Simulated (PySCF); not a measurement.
**r2SCAN/aug-cc-pVTZ run of H2O (water)**

Aim: the vertical electron affinity of H2O (water) at r2SCAN/aug-cc-pVTZ, from 2 runs. 

Program for the calculation: PySCF 2.14.0.

2 further runs of the same task are left out: 1 that didn't finish, 1 set aside as unsound or not needed. Runs told in other sessions of the task aren't counted.

**The experiment to reproduce.**

From NIST CCCBDB, for the gas: dipole moment 1.85 D.

The results are compared with them further down.

**1. The system as given**

H2O: 3 atoms, total charge 0, spin state singlet. SMILES: `O`. The shape is that of a PBE0-D4/def2-TZVP optimisation.

Bond lengths: O1–H2 0.960 Å, O1–H3 0.960 Å. Angles: H2–O1–H3 105.1°.

**2. The energy at r2SCAN/aug-cc-pVTZ**

job.py

```python
from pyscf import gto, dft

molecule = gto.M(
    atom='O -0.302700 0.200200 -0.140600; H 0.466500 0.548400 0.315300; H -0.163800 -0.748600 -0.174700',
    charge=0,
    basis='aug-cc-pvtz',
    verbose=3,
    max_memory=1860,
)

myscf = dft.RKS(molecule)
myscf.xc = 'r2scan'
myscf.grids.level = 5
myscf.conv_tol = 1e-10
myscf.kernel()
if not myscf.converged:
    myscf = myscf.newton().run(myscf.mo_coeff, myscf.mo_occ)

energy = myscf.e_tot
print('E = %.10f Eh' % energy)
```

The run is started by

```console
OMP_NUM_THREADS=1 python job.py
```

Log:

```text
converged SCF energy = -76.4226717679374
E = -76.4226717679 Eh
```

Run time: 9 s. Hardware: 1 thread of Arm Neoverse V2, shared host; peak memory 0.48 GiB.

**3. The doublet anion, same level**

input.py

```python
from pyscf import gto, dft

mol = gto.Mole()
mol.atom = '''
O     -0.572020     0.378323    -0.265695
H      0.881557     1.036326     0.595831
H     -0.309537    -1.414649    -0.330135
'''
mol.spin = 1
mol.max_memory = 1860
mol.charge = -1
mol.basis = 'aug-cc-pvtz'
mol.unit = 'bohr'
mol.verbose = 4
mol.build()

mf = dft.UKS(mol)
mf.xc = 'r2scan'
mf.conv_tol = 1e-10
mf.grids.level = 5
mf.kernel()
if not mf.converged:
    mf = mf.newton().run(mf.mo_coeff, mf.mo_occ)

e_final = mf.e_tot
print(f'total energy: {e_final:.8f} hartree')
```

The run is started by

```console
OMP_NUM_THREADS=1 python input.py
```

Log:

```text
PySCF version 2.14.0

[INPUT] num. atoms = 3
[INPUT] num. electrons = 11
[INPUT] charge = -1
[INPUT] spin (= nelec alpha-beta = 2S) = 1
[INPUT] symmetry False subgroup None
[INPUT] Mole.unit = bohr
[INPUT] Symbol           X                Y                Z      unit          X                Y                Z       unit  Magmom
[INPUT]  1 O     -0.302699948190   0.200199909967  -0.140599739055 AA   -0.572020000000   0.378323000000  -0.265695000000 Bohr   0.0
[INPUT]  2 H      0.466499874527   0.548400102284   0.315300186760 AA    0.881557000000   1.036326000000   0.595831000000 Bohr   0.0
[INPUT]  3 H     -0.163799926337  -0.748600012251  -0.174699918527 AA   -0.309537000000  -1.414649000000  -0.330135000000 Bohr   0.0

nuclear repulsion = 9.17130155199795
number of shells = 31
number of NR pGTOs = 108
number of NR cGTOs = 92
basis = aug-cc-pvtz
ecp = {}

[... 37 lines left out ...]
WARN: HOMO -0.024895132578532 >= LUMO -0.0248951325785338
[... 5 lines left out ...]
WARN: HOMO 0.125283207800537 >= LUMO 0.112972791091629
[... 42 lines left out ...]
converged SCF energy = -76.4031446633722  <S^2> = 0.75015569  2S+1 = 2.0001557
total energy: -76.40314466 hartree
```

Wall time 23 s (1 thread of Arm Neoverse V2, shared host); peak memory 0.48 GiB.

**4. Results**

Level: r2SCAN/aug-cc-pVTZ.

```
                                         quantity         value
                        singlet H2O: total energy  -76.42267 Eh
                       singlet H2O: dipole moment        1.83 D
                         singlet H2O: HOMO energy      -7.61 eV
                         singlet H2O: LUMO energy      -0.22 eV
                       singlet H2O: HOMO–LUMO gap       7.39 eV
                      doublet anion: total energy  -76.40314 Eh
doublet anion: HOMO energy (highest over α and β)       1.89 eV
 doublet anion: LUMO energy (lowest over α and β)       2.29 eV
                              doublet anion: ⟨S²⟩         0.750
vertical electron affinity (to the doublet anion)     -0.531 eV
```

The anion lies 0.53 eV (12.3 kcal/mol) above the neutral: the electron isn't bound at this level, and such a value depends on the basis. At r2SCAN/aug-cc-pVTZ: Experiment gives 1.85 D for the dipole moment (NIST CCCBDB), so the computed value is 0.02 D (1.0 %) too low. The HOMO (doublet anion) lies at positive energy, 1.89 eV, from the functional's self-interaction, a short basis or an electron that isn't bound; only total energies against the neutral tell.
